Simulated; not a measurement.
With r²SCAN+D4 in a plane-wave PAW code, Cr in the bcc (W type) structure (Im-3m) relaxes to a = 2.946 Å.

Electronic character: metallic (no gap). The magnetic state found is antiferromagnetic.

Measured, for comparison: a (Å) 2.877 [static lattice; 0 K; as given in H. Levämäki, M. P. J. Punkkinen, K. Kokko et al., Physical Review B (2014), arXiv:1402.3671] against 2.946. The calculation is for a static lattice.

The r²SCAN+D4 relaxation kept the symmetry of its start, as lowered by the spin order. The final state is antiferromagnetic, chosen from 4 collinear starts compared on coarse meshes (ties went to the first, and starts can fall back to one state), not a proven ground state. Textbook magnetic order: a spin-density-wave antiferromagnet. Other orbital occupations within this spin state were not tried. For itinerant 3d metals, meta-GGAs of the SCAN family and hybrids are commonly reported to give too large moments. The pairwise dispersion correction was not fitted to metals.

Potentials: the later of the program's two PAW sets.
